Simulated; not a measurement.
Species: SiH3, charge 0, doublet. SiH3 (SMILES [SiH3], doublet).
B3LYP-D3(BJ)/def2-TZVP minimum from the program:
```
Si
H 1 1.4828
H 1 1.4828 2 111.02
H 1 1.4828 2 111.02 3 124.02
```
Charge 0, spin multiplicity 2.

Total energies in hartree. Open shells are spin-unrestricted; no spin-orbit coupling. Correlated methods leave the cores frozen. No relativity. Where a partner has so few electrons that a lower coupled-cluster level is exact, that level stands in.

```csv
species,HF/cc-pV(T+d)Z,CCSD(T)/cc-pV(T+d)Z,HF/cc-pV(Q+d)Z,CCSD(T)/cc-pV(Q+d)Z,CCSDT(Q)/cc-pV(Q+d)Z
"1: SiH3 (SMILES [SiH3], doublet)",-290.64257,-290.78856,-290.64619,-290.79897,-290.79987
2: Si (triplet),-288.85649,-288.93344,-288.85845,-288.93781,-288.93861
3: H (doublet),-0.49981,-0.49981,-0.49995,-0.49995,-0.49995
```

Task: Work out the enthalpy of formation at 298 K (by atomisation, with harmonic B3LYP-D3(BJ) thermal terms and the atoms' measured values of the G2/97 table; no spin-orbit terms) in kJ/mol: take Hartree-Fock from cc-pV(Q+d)Z, extrapolate the CCSD(T) correlation energy as X^-3 (X = 3, 4), and add CCSDT(Q) - CCSD(T) in cc-pV(Q+d)Z. The further terms named in the bracket sum to +0.43583 hartree. 1 hartree = 2625.5 kJ/mol.

Result: 
Species 1: correlation (64·(-0.15278) - 27·(-0.14599))/37 = -0.15773; step -0.00090; E1 = -290.64619 + (-0.15773) + (-0.00090) = -290.80482
Species 2: correlation (64·(-0.07936) - 27·(-0.07695))/37 = -0.08112; step -0.00080; E2 = -288.85845 + (-0.08112) + (-0.00080) = -288.94037
Species 3: correlation (64·(0.00000) - 27·(0.00000))/37 = 0.00000; step +0.00000; E3 = -0.49995 + (0.00000) + (+0.00000) = -0.49995
+1·E1 -1·E2 -3·E3 +0.43583 = 0.07123 hartree = 187.0 kJ/mol. Measured: 47.9 kcal/mol, 200.4 kJ/mol (G2/97 table in ASE (Curtiss et al.)); atomic spin-orbit terms, which the calculations lack, would raise the computed values. The composite differs from it by -13.4 kJ/mol; core, relativistic and spin-orbit terms are not in it. Part of the gap may also come from the measured values: the enthalpy of formation of gaseous silicon atoms, which enters the sum directly, is itself uncertain, and the table's value for SiH3 was not checked at its source.
